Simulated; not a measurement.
Problem. Pb (fcc (Cu type), Fm-3m) is relaxed with LDA in a plane-wave PAW code. What lattice parameters of the conventional cell result?

Solution. a = 4.882 Å.

Measured, for comparison: a (Å) 4.902 [static lattice; 0 K; as given in Gábor I. Csonka, John P. Perdew, Adrienn Ruzsinszky et al., Physical Review B (2009), arXiv:0903.4037] against 4.882. The calculation is for a static lattice.

Symmetry was held in the LDA relaxation. Spin–orbit coupling is left out wherever it is not named.

Potentials: the later of the program's two PAW sets.
